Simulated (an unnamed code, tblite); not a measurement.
# Tetradymite Bi2Se3, band gap

Reference value: 0.3 eV (measured, temperature not stated, not corrected to a static lattice; as tabulated in Park and Ryu (2016), arXiv:1610.06451).

Question: What do GFN1-xTB, GFN2-xTB, LDA+SOC, PBE+SOC, PBEsol+SOC, r²SCAN+SOC, HSE06+SOC, PBE0+SOC give, and how far is each from the reference?

Answer: 
```
level (code)              value (eV)  cell (Å³/atom)  difference (eV)
-------------------  ---------------  --------------  ---------------
GFN1-xTB (tblite)               0.15           25.63            -0.15
GFN2-xTB (tblite)               2.28           29.52            +1.98
LDA+SOC (unnamed code)     0.24 (indirect)           28.38            -0.06
PBE+SOC (unnamed code)     0.24 (indirect)           28.38            -0.06
PBEsol+SOC (unnamed code)  0.24 (indirect)           28.38            -0.06
r²SCAN+SOC (unnamed code)    0.21 (direct)           28.38            -0.09
HSE06+SOC (unnamed code)     0.15 (direct)           28.38            -0.15
PBE0+SOC (unnamed code)      0.31 (direct)           28.38            +0.01
```

Leaving aside GFN1-xTB (doubt noted below), GFN2-xTB (doubt noted below): Any of these levels can be the nearest once the reference is moved by up to 0.15 eV (a margin picked here for doubts on the reference and the settings, and for temperature and zero-point motion) and values within 0.03 eV count as equal.

Semilocal Kohn–Sham gaps run low as a rule, but the rule can fail where spin–orbit coupling inverts the bands at Γ, as in Bi2Se3. There, exact exchange can first shrink the inverted gap and then reopen it in normal order, so a gap near the reference doesn't show that the band order is right. All computed gaps are for a static lattice, while measured ones hold electron–phonon shifts unless said otherwise. Spin–orbit coupling is included only where a level's name says +SOC; with heavier elements it mostly lowers gaps and can invert bands.  GFN1-xTB, GFN2-xTB: the gap is read on the k mesh or supercell of the run alone and can be too large. GFN1-xTB, GFN2-xTB: the method was fitted mainly to molecules. Values are at the measured cell; GFN1-xTB at the level's own equilibrium cell; GFN2-xTB at the level's own equilibrium cell. Cutoffs and k meshes differ between the levels. The unnamed code's density-functional and Hartree–Fock values are scalar-relativistic unless marked +SOC, with PAW data made under PBE.

Differences are worked out from the printed values.

The unnamed code is a quantum-chemistry and plane-wave program.
